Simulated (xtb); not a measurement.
xtb input (GFN2-xTB):

```bash
xtb mol.xyz --gfn 2 --ohess tight --chrg 1 --uhf 0
```
mol.xyz:
```
11

C      1.21074905    -0.62157258    -0.02326478
C      1.14145822     0.72394604     0.07455508
N     -0.12082705     1.29542998     0.13650185
C     -1.19310503     0.54007272     0.02160996
C     -1.10933676    -0.86296895    -0.03625284
N      0.07679458    -1.38591676    -0.15825666
H      2.15592478    -1.11221994    -0.11734476
H      1.95339692     1.39341646     0.11607479
H     -0.18648965     2.32656754     0.23532546
H     -2.13618698     1.06638002     0.13058396
H     -1.91866585    -1.43245922    -0.09159664
```

Output:

```
           -------------------------------------------------
          |                Calculation Setup                |
           -------------------------------------------------

           -------------------------------------------------
          |                 G F N 2 - x T B                 |
           -------------------------------------------------

        Reference                      10.1021/acs.jctc.8b01176
      * Hamiltonian:
        H0-scaling (s, p, d)           1.850000    2.230000    2.230000
        zeta-weighting                 0.500000
      * Dispersion:
        s8                             2.700000
        a1                             0.520000
        a2                             5.000000
        s9                             5.000000
      * Repulsion:
        kExp                           1.500000    1.000000
        rExp                           1.000000
      * Coulomb:
        alpha                          2.000000
        third order                    shell-resolved
        anisotropic                    true
        a3                             3.000000
        a5                             4.000000
        cn-shift                       1.200000
        cn-exp                         4.000000
        max-rad                        5.000000

          ...................................................
          :                      SETUP                      :
          :.................................................:
          :  # basis functions                  29          :
          :  # atomic orbitals                  29          :
          :  # shells                           17          :
          :  # electrons                        30          :
          :  max. iterations                   250          :
          :  Hamiltonian                  GFN2-xTB          :
          :  restarted?                      false          :
          :  GBSA solvation                  false          :
          :  PC potential                    false          :
          :  electronic temp.          300.0000000     K    :
          :  accuracy                    1.0000000          :
          :  -> integral cutoff          0.2500000E+02      :
          :  -> integral neglect         0.1000000E-07      :
          :  -> SCF convergence          0.1000000E-05 Eh   :
          :  -> wf. convergence          0.1000000E-03 e    :
          :  Broyden damping             0.4000000          :
          :  net charge                          1          :
          :  unpaired electrons                  0          :
          ...................................................

 iter      E             dE          RMSdq      gap      omega  full diag
   1    -16.6430046 -0.166430E+02  0.576E+00    2.88       0.0  T
   2    -16.7483291 -0.105325E+00  0.379E+00    1.74       1.0  T
   3    -16.7587211 -0.103920E-01  0.212E+00    1.86       1.0  T
   4    -16.7565370  0.218408E-02  0.700E-01    1.52       1.0  T
   5    -16.7604237 -0.388671E-02  0.127E-01    1.57       1.0  T
   6    -16.7604471 -0.233830E-04  0.589E-02    1.57       1.0  T
[...]
     2   6 C        8   1 H                                       1.0803010
     3   7 N        9   1 H                                       1.0216856 (min)
     4   6 C       10   1 H                                       1.0803180
     5   6 C       11   1 H                                       1.0816092

 * 4 distinct bonds (by element types)

   Z      Z             #   av. dist./Å        max./Å        min./Å
   1 H    6 C           4     1.0809949     1.0817514     1.0803010
   6 C    6 C           2     1.3933980     1.3934400     1.3933560
   1 H    7 N           1     1.0216856     1.0216856     1.0216856
   6 C    7 N           4     1.3267447     1.3348919     1.3185730

           -------------------------------------------------
          |               Frequency Printout                |
           -------------------------------------------------
 projected vibrational frequencies (cm⁻¹)
eigval :       -0.00    -0.00     0.00     0.00     0.00     0.00
eigval :      288.05   343.84   577.99   636.97   700.14   719.14
eigval :      880.55   887.89   911.28   931.04   990.65  1076.75
eigval :     1076.89  1107.72  1174.77  1206.90  1229.51  1260.03
eigval :     1404.25  1406.84  1531.23  1549.89  3077.56  3079.17
eigval :     3090.86  3091.95  3274.75
 reduced masses (amu)
   1: 11.71   2: 11.65   3: 11.23   4: 11.26   5: 12.01   6: 10.23   7:  7.74   8: 11.06
   9: 12.47  10: 11.35  11:  9.56  12:  3.24  13:  3.90  14:  3.91  15:  3.59  16:  4.73
  17: 11.42  18:  6.88  19:  8.33  20:  4.79  21:  2.81  22:  2.23  23:  5.08  24: 10.26
  25:  8.71  26:  9.63  27: 11.49  28: 12.68  29:  1.83  30:  1.82  31:  1.89  32:  1.91
  33:  1.88
 IR intensities (km·mol⁻¹)
   1:  9.99   2: 16.85   3: 11.13   4: 11.21   5:  4.96   6:  0.38   7:  0.20   8:  0.30
   9:  6.25  10:  0.79  11: 11.62  12:112.19  13:  0.06  14: 22.69  15:  0.50  16:  0.22
  17: 24.54  18:  0.96  19:  1.37  20: 10.18  21:  1.37  22:  2.00  23:  5.76  24: 50.96
  25: 60.12  26:  4.36  27:  0.19  28:  1.12  29: 27.71  30: 11.88  31: 50.09  32:  2.68
  33: 99.53
 Raman intensities (Ä⁴*amu⁻¹)
   1:  0.00   2:  0.00   3:  0.00   4:  0.00   5:  0.00   6:  0.00   7:  0.00   8:  0.00
   9:  0.00  10:  0.00  11:  0.00  12:  0.00  13:  0.00  14:  0.00  15:  0.00  16:  0.00
  17:  0.00  18:  0.00  19:  0.00  20:  0.00  21:  0.00  22:  0.00  23:  0.00  24:  0.00
  25:  0.00  26:  0.00  27:  0.00  28:  0.00  29:  0.00  30:  0.00  31:  0.00  32:  0.00
  33:  0.00
 output can be read by thermo (or use thermo option).
 writing <g98.out> molden fake output.
Molecule has the following symmetry elements: (C2) 2*(sigma)
It seems to be the C2v point group
 recommended (thermochemical) frequency scaling factor: 1.0
           -------------------------------------------------
          |             Thermodynamic Functions             |
           -------------------------------------------------

c2v symmetry found (for desy threshold:  0.10E+00) used in thermo

          ...................................................
          :                      SETUP                      :
          :.................................................:
          :  # frequencies                          27      :
          :  # imaginary freq.                       0      :
          :  linear?                             false      :
          :  only rotor calc.                    false      :
          :  symmetry                              c2v      :
          :  rotational number                       2      :
          :  scaling factor                  1.0000000      :
          :  rotor cutoff                   50.0000000 cm⁻¹ :
          :  imag. cutoff                  -20.0000000 cm⁻¹ :
          :.................................................:

    mode    ω/cm⁻¹     T·S(HO)/kcal·mol⁻¹    T·S(FR)/kcal·mol⁻¹   T·S(vib)
   ------------------------------------------------------------------------
       1    288.05    -0.44286 ( 99.91%)    -0.53764 (  0.09%)    -0.44295
   ------------------------------------------------------------------------

   temp. (K)  partition function   enthalpy   heat capacity  entropy
                                   cal/mol     cal/K/mol   cal/K/mol   J/K/mol
 298.15  VIB   2.15                 1099.154     11.304      5.209
         ROT  0.415E+05              888.752      2.981     24.112
         INT  0.892E+05             1987.906     14.285     29.321
         TR   0.707E+27             1481.254      4.968     39.076
         TOT                        3469.1602    19.2530    68.3965   286.1709

       T/K    H(0)-H(T)+PV         H(T)/Eh          T*S/Eh         G(T)/Eh
   ------------------------------------------------------------------------
    298.15    0.552846E-02    0.909748E-01    0.324974E-01    0.584775E-01
   ------------------------------------------------------------------------

         :::::::::::::::::::::::::::::::::::::::::::::::::::::
         ::                  THERMODYNAMIC                  ::
         :::::::::::::::::::::::::::::::::::::::::::::::::::::
         :: total free energy         -16.432990877643 Eh   ::
         ::.................................................::
         :: total energy              -16.491468330656 Eh   ::
         :: zero point energy           0.085446373061 Eh   ::
         :: G(RRHO) w/o ZPVE           -0.026968920048 Eh   ::
         :: G(RRHO) contrib.            0.058477453013 Eh   ::
         :::::::::::::::::::::::::::::::::::::::::::::::::::::

optimized geometry written to: xtbopt.xyz

           -------------------------------------------------
          | TOTAL ENERGY              -16.491468330656 Eh   |
          | TOTAL ENTHALPY            -16.400493498980 Eh   |
          | TOTAL FREE ENERGY         -16.432990877643 Eh   |
          | GRADIENT NORM               0.000256167765 Eh/α |
          | HOMO-LUMO GAP               1.788870860604 eV   |
           -------------------------------------------------

------------------------------------------------------------------------
------------------------------------------------------------------------
 total:
 SCF:
 ANC optimizer:
 analytical hessian:
Note: The following floating-point exceptions are signalling: IEEE_UNDERFLOW_FLAG IEEE_DENORMAL
normal termination of xtb
```

It need not be the lowest isomer of its formula.
